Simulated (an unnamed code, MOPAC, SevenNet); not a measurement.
Volume per atom of trigonal Te: levels of theory against measurement

Reference value: 33.30 Å³/atom (measured, copied from a table, unchecked, extrapolated to 0 K and zero-point effects removed; as tabulated in Lejaeghere et al. (2013), arXiv:1204.2733).

### Question
What do PM7 semi-empirical Hartree-Fock (MOPAC), SevenNet-l3i5, LDA, PBE, PBE+SOC, PBEsol+SOC, PBE-D3(BJ), PBE-D4, PBEsol-D3(BJ), rVV10, r²SCAN, HSE06 give, and how far is each from the reference?

### Answer

```csv
level (code),value (Å³/atom),error (%)
PM7 semi-empirical Hartree-Fock (MOPAC),30.80,-7.5
SevenNet-l3i5,35.41,+6.3
LDA (unnamed code),31.30,-6.0
PBE (unnamed code),35.12,+5.5
PBE+SOC (unnamed code),35.31,+6.0
PBEsol+SOC (unnamed code),32.16,-3.4
PBE-D3(BJ) (unnamed code),32.08,-3.7
PBE-D4 (unnamed code),32.01,-3.9
PBEsol-D3(BJ) (unnamed code),30.19,-9.3
rVV10 (unnamed code),35.55,+6.8
r²SCAN (unnamed code),36.43,+9.4
HSE06 (unnamed code),36.55,+9.8
```

Leaving aside PM7 semi-empirical Hartree-Fock (MOPAC) (doubt noted below): Once the reference is moved by up to 2.0 % (a margin picked here for doubts on the reference and the settings) and values within 0.3 % count as equal, the nearest can be PBEsol+SOC (-3.4 %), PBE-D3(BJ) (-3.7 %) or PBE (+5.5 %). By the same margin the farthest can be HSE06 (+9.8 %) or PBEsol-D3(BJ) (-9.3 %).

PM7 semi-empirical Hartree-Fock (MOPAC): the cell has another shape than the first-principles one, perhaps another minimum in the same group. PM7 semi-empirical Hartree-Fock (MOPAC): the method was fitted mainly to molecules. PM7 semi-empirical Hartree-Fock (MOPAC): the run uses a supercell at the zone centre in place of a k mesh. LDA: LDA has no dispersion term either, though it tends to give short spacings of layers, chains or molecules. PBE, PBE+SOC, PBEsol+SOC, r²SCAN, HSE06: the cell comes from a level without a dispersion term, which matters for the spacing of layers, chains or molecules. r²SCAN: for a layered or molecular solid the relaxed cell lies over 5 % above the published volume, where the minimum can be shallow. Cutoffs and k meshes differ between the levels. The unnamed code's density-functional and Hartree–Fock values are scalar-relativistic unless marked +SOC, with PAW data made under PBE.

Machine-learned potentials (SevenNet-l3i5) are trained on DFT data: a solid inside that data is no test of them.

Differences are worked out from the printed values.

The unnamed code is a quantum-chemistry and plane-wave program.
